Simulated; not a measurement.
# AlNH₂ (singlet): from Hartree-Fock to the top rungs at distance Al1–H3 = 4.120 Å, cc-pVDZ

How much of the correlation energy of AlNH₂ (singlet) does each wave-function method recover here?

Program: an electronic-structure code, Gaussian basis. Level of theory: cc-pVDZ, core rule «outside noble gas», up to 6 orbitals frozen. These are calculated values, not measurements.

Plan: UHF; CCSD(T) on RHF; CCSD(T) on UHF; BCCD(T) on RHF; CISD; CCSDT(Q) on RHF; CCSDT(Q) on UHF; CASSCF and MRCISD+Q, 2 electrons in 2 orbitals; CASSCF and NEVPT2, 2 electrons in 2 orbitals; CASSCF and NEVPT2, 10 electrons in 10 orbitals.

25 further runs of the same task are left out: 2 for a mislabelled method, 14 that didn't finish, 9 set aside as unsound or not needed.

## Step 1: What is computed

The geometry derives from a PBE0/def2-TZVP stationary point (not a proven minimum). One bond is set to the value named and the two fragments are kept rigid.

4 atoms, charge 0, spin multiplicity 1.

Atoms are counted from 1 here; the program's logs count them from 0.

Bond lengths: Al1–N2 1.614 Å, N2–H4 0.997 Å. Angles: Al1–N2–H4 169.2°.

Geometry (Å):

```xyz
4

Al    0.0000   -0.0693    0.0258
N     0.0000   -0.0100   -1.5871
H     0.0000    0.2409    4.1341
H     0.0000   -0.1616   -2.5729
```

In the tables R marks a restricted determinant and U an unrestricted one; 'pair' is the active space of 2 electrons in 2 orbitals; 'valence' is the active space of 10 electrons in 10 orbitals; energies count from the table's Hartree-Fock row.

## Step 2: UHF

Contents of in.yaml:

```yaml
crystal:
  periodic: [false, false, false]
  atoms:
    - {symbol: Al, position_ang: [0.000000, -0.069282, 0.025835]}
    - {symbol: N, position_ang: [0.000000, -0.010048, -1.587051]}
    - {symbol: H, position_ang: [0.000000, 0.240895, 4.134143]}
    - {symbol: H, position_ang: [0.000000, -0.161566, -2.572928]}
basis:
  gaussian: {orbitals: cc-pVDZ}
magnetization: {spin_polarized: true, initial_magnetization: 0}
hamiltonian: {xc: hf}
output: {orbitals: {seedname: orbitals}}
```

Started as:

```bash
$ dft run in.yaml --threads 1 --pin off --events-out ev --progress --plain --max-ram 2393MiB
```

What it wrote:

```text
Functional definition: HF
  name "HF"
  cite "Fock, Z. Phys. 61, 126 (1930) doi:10.1007/BF01340294"
  parent pbe
  exchange = exact_x
  correlation = 0
404 factors; integrals over basis functions are off by at most 1.3e-3 eV
mean field evaluation 1: about -8076.6318 eV, gradient 3.7e1 eV
mean field evaluation 2: about -8076.6637 eV, gradient 3.7e1 eV
mean field evaluation 4: about -8085.7027 eV, gradient 1.3e1 eV
mean field evaluation 8: about -8087.9318 eV, gradient 2.1e-1 eV
mean field evaluation 16: about -8088.5861 eV, gradient 4.0e0 eV
mean field evaluation 32: about -8091.6911 eV, gradient 1.1e-4 eV
mean field evaluation 64: about -8092.3035 eV, gradient 7.6e-2 eV
mean field evaluation 96: about -8092.2913 eV, gradient 8.8e-2 eV
mean field evaluation 128: about -8092.1842 eV, gradient 4.5e-1 eV
mean field evaluation 160: about -8091.3209 eV, gradient 3.4e0 eV
mean field evaluation 192: about -8092.3043 eV, gradient 6.0e-3 eV
mean field evaluation 224: about -8092.2521 eV, gradient 3.5e-2 eV
mean field evaluation 256: about -8092.2324 eV, gradient 1.4e-1 eV
mean field evaluation 288: about -8085.2037 eV, gradient 1.7e1 eV
mean field evaluation 320: about -8088.5111 eV, gradient 2.6e0 eV
mean field evaluation 352: about -8091.5699 eV, gradient 1.3e0 eV
mean field evaluation 384: about -8086.6205 eV, gradient 6.9e0 eV
mean field evaluation 416: about -8086.5492 eV, gradient 9.1e0 eV
mean field evaluation 448: about -8087.9486 eV, gradient 2.1e-2 eV
mean field evaluation 480: about -8091.6756 eV, gradient 2.0e-1 eV
mean field -8092.30459773 eV, -297.3867088054 hartree, gradient 2.2e-6 eV, S^2 1.179217; 10 other end points of the search recorded, 0 dependent functions left out
reference -8092.30459773 eV, -297.3867088054 hartree; 11, 11 occupied and 31, 31 virtual orbitals, 404 factors
Total energy: -8092.30459773 eV, -297.3867088054 hartree
```

Wall time 1.9 s (1 thread of Arm Neoverse V1, shared host).

From the report: ⟨S²⟩ of the determinant 1.179 (pure singlet: 0.00). The determinant is far from a pure spin state, so its energy mixes those of several spin states (harmless only where they are near-degenerate, as at dissociation).

The unrestricted solution breaks the spin symmetry, so the restricted determinant is unstable here.

## Step 3: CCSD(T) on RHF

Changes to in.yaml since step 2:

```diff
@@ -9,4 +9,3 @@
   gaussian: {orbitals: cc-pVDZ}
-magnetization: {spin_polarized: true, initial_magnetization: 0}
-hamiltonian: {xc: hf}
-output: {orbitals: {seedname: orbitals}}
+magnetization: {spin_polarized: false}
+correlation: {method: ccsd_t, electrons: outside_noble_gas}
```

Same command.

What it wrote, shortened:

```text
Functional definition: HF
  name "HF"
  cite "Fock, Z. Phys. 61, 126 (1930) doi:10.1007/BF01340294"
  parent pbe
[...]
404 factors; integrals over basis functions are off by at most 1.3e-3 eV
[...]
mean field -8087.94862826 eV, -297.2266298801 hartree, gradient 2.0e-6 eV, S^2 0.000000; 4 other end points of the search recorded, 0 dependent functions left out; unrestricted orbitals would lower it
[...]
determinant -8087.94862826 eV, -297.2266298801 hartree, with singles and doubles -8097.03057931 eV, -297.5603854251 hartree
determinant -8086.36319980 eV, -297.1683664590 hartree, with singles and doubles -8096.33782285 eV, -297.5349270948 hartree
determinant -8084.76306881 eV, -297.1095627297 hartree, with no singles and doubles
[...]
unrestricted determinant -8092.30459767 eV, -297.3867088034 hartree, S^2 1.1792
6 core orbitals not correlated: weight in the atoms' cores, before any rotation towards them, 1.000 or more for the frozen orbitals, at most 0.000 for the correlated occupied ones
reference -8087.94862826 eV, -297.2266298801 hartree; 5, 5 occupied and 31, 31 virtual orbitals, 404 factors
second order -8.19669432 eV of doubles, -0.00000000 eV of singles
cycle   1  -7.46281404 eV  change    -1.3e0 eV  update   1.6e-1
[...]
cycle  20  -9.67388968 eV  change    9.7e-7 eV  update   1.9e-6
perturbative correction -0.73587974 eV, -0.0270430816 hartree
WARN: these amplitudes may be one of several solutions (largest doubles amplitude 0.77, level shift 6.43 eV)
Total energy: -8098.35839768 eV, -297.6091818502 hartree
```

It took 3.1 s on 1 thread of Arm Neoverse V1, shared host.

From the report: correlation -10.4098 eV; T1 0.055; largest double amplitude 0.77. The report flags that the cluster equations may have other roots.

## Step 4: CCSD(T) on UHF

Changes to in.yaml since step 3:

```diff
@@ -9,3 +9,3 @@
   gaussian: {orbitals: cc-pVDZ}
-magnetization: {spin_polarized: false}
+magnetization: {spin_polarized: true, initial_magnetization: 0}
 correlation: {method: ccsd_t, electrons: outside_noble_gas}
```

Launched as before.

What it wrote, shortened:

```text
Functional definition: HF
  name "HF"
  cite "Fock, Z. Phys. 61, 126 (1930) doi:10.1007/BF01340294"
  parent pbe
[...]
404 factors; integrals over basis functions are off by at most 1.3e-3 eV
[...]
mean field -8092.30459773 eV, -297.3867088054 hartree, gradient 6.8e-9 eV, S^2 1.179217; 24 other end points of the search recorded, 0 dependent functions left out
determinant -8092.30459773 eV, -297.3867088054 hartree, with singles and doubles -8097.87771916 eV, -297.5915172404 hartree
determinant -8092.25235197 eV, -297.3847888091 hartree, with singles and doubles -8097.82064267 eV, -297.5894197181 hartree
determinant -8091.69110589 eV, -297.3641633961 hartree, with singles and doubles -8097.86891045 eV, -297.5911935265 hartree
determinant -8091.58712631 eV, -297.3603422170 hartree, with singles and doubles -8097.90139349 eV, -297.5923872562 hartree
[...]
determinant -8091.69110589 eV, -297.3641633961 hartree, with singles and doubles -8097.88457732 eV, -297.5917692730 hartree
determinant -8091.58712631 eV, -297.3603422170 hartree, with singles and doubles -8097.90337224 eV, -297.5924599737 hartree
determinant -8091.35250375 eV, -297.3517199970 hartree, with singles and doubles -8097.98749447 eV, -297.5955514088 hartree
[...]
6 core orbitals not correlated: weight in the atoms' cores, before any rotation towards them, 1.000 or more for the frozen orbitals, at most 0.000 for the correlated occupied ones
reference -8091.58712631 eV, -297.3603422172 hartree; 5, 5 occupied and 31, 31 virtual orbitals, 404 factors
second order -6.05301337 eV of doubles, -0.00000000 eV of singles
cycle   1  -6.31623999 eV  change    5.9e-6 eV  update   3.1e-5
cycle   2  -6.31624460 eV  change   -4.6e-6 eV  update   9.1e-6
perturbative correction -0.32778888 eV, -0.0120460192 hartree
Total energy: -8098.23115979 eV, -297.6045059441 hartree
```

Wall time 12 s (1 thread of Arm Neoverse V1, shared host).

From the report: ⟨S²⟩ of the determinant 1.031 (pure singlet: 0.00); correlation -6.6440 eV; T1 0.043; largest double amplitude 0.08. The determinant is far from a pure spin state, so its energy mixes those of several spin states (harmless only where they are near-degenerate, as at dissociation).

## Step 5: BCCD(T) on RHF

Changes to in.yaml since step 4:

```diff
@@ -9,3 +9,3 @@
   gaussian: {orbitals: cc-pVDZ}
-magnetization: {spin_polarized: true, initial_magnetization: 0}
-correlation: {method: ccsd_t, electrons: outside_noble_gas}
+magnetization: {spin_polarized: false}
+correlation: {method: bccd_t, electrons: outside_noble_gas}
```

The command is unchanged.

What it wrote, shortened:

```text
Functional definition: HF
  name "HF"
  cite "Fock, Z. Phys. 61, 126 (1930) doi:10.1007/BF01340294"
  parent pbe
[...]
404 factors; integrals over basis functions are off by at most 1.3e-3 eV
[...]
mean field -8087.94862826 eV, -297.2266298801 hartree, gradient 2.0e-6 eV, S^2 0.000000; 4 other end points of the search recorded, 0 dependent functions left out; unrestricted orbitals would lower it
[...]
determinant -8087.94862826 eV, -297.2266298801 hartree, with singles and doubles -8097.03057931 eV, -297.5603854251 hartree
determinant -8086.36319980 eV, -297.1683664590 hartree, with singles and doubles -8096.33782285 eV, -297.5349270948 hartree
determinant -8084.76306881 eV, -297.1095627297 hartree, with no singles and doubles
[...]
unrestricted determinant -8092.30459767 eV, -297.3867088034 hartree, S^2 1.1792
6 core orbitals not correlated: weight in the atoms' cores, before any rotation towards them, 1.000 or more for the frozen orbitals, at most 0.000 for the correlated occupied ones
reference -8087.94862826 eV, -297.2266298801 hartree; 5, 5 occupied and 31, 31 virtual orbitals, 404 factors
second order -8.19669432 eV of doubles, -0.00000000 eV of singles
cycle   1  -7.52653232 eV  change    -1.4e0 eV  update   1.6e-1
[...]
cycle  21  -9.63593085 eV  change   -6.5e-8 eV  update   3.1e-6
perturbative correction -0.76865484 eV, -0.0282475444 hartree
WARN: these amplitudes may be one of several solutions (largest doubles amplitude 0.77, level shift 6.43 eV)
Total energy: -8098.35321395 eV, -297.6089913519 hartree
```

Wall time 3.4 s (1 thread of Arm Neoverse V1, shared host).

From the report: correlation -10.4046 eV; largest double amplitude 0.77. The report flags that the cluster equations may have other roots.

## Step 6: CISD

Changes to in.yaml since step 5:

```diff
@@ -9,3 +9,2 @@
   gaussian: {orbitals: cc-pVDZ}
-magnetization: {spin_polarized: false}
-correlation: {method: bccd_t, electrons: outside_noble_gas}
+correlation: {active_space: {ras: {orbitals: [5, 0, 31], electrons: 10, max_holes: 2, max_particles: 2}, fixed_orbitals: true}}
```

Same command.

What it wrote:

```text
Functional definition: HF
  name "HF"
  cite "Fock, Z. Phys. 61, 126 (1930) doi:10.1007/BF01340294"
  parent pbe
  exchange = exact_x
  correlation = 0
404 factors; integrals over basis functions are off by at most 1.3e-3 eV
mean field evaluation 1: about -8076.6523 eV, gradient 5.3e1 eV
mean field evaluation 2: about -8076.6542 eV, gradient 5.3e1 eV
mean field evaluation 4: about -8085.7276 eV, gradient 1.9e1 eV
mean field evaluation 8: about -8087.9448 eV, gradient 3.0e-1 eV
mean field evaluation 16: about -8083.6730 eV, gradient 1.4e1 eV
mean field evaluation 32: about -8085.6566 eV, gradient 4.5e0 eV
mean field -8087.94862826 eV, -297.2266298801 hartree, gradient 2.0e-6 eV, S^2 0.000000; 3 other end points of the search recorded, 0 dependent functions left out
reference -8087.94862826 eV, -297.2266298801 hartree; 11, 11 occupied and 31, 31 virtual orbitals, 404 factors
state -8095.67872977 eV, -297.5107058709 hartree
Total energy: -8095.67872977 eV, -297.5107058709 hartree
```

It took 0.84 s on 1 thread of Arm Neoverse V1, shared host.

From the report: 17,756 determinants.

(Continued in part 2 of 2.)
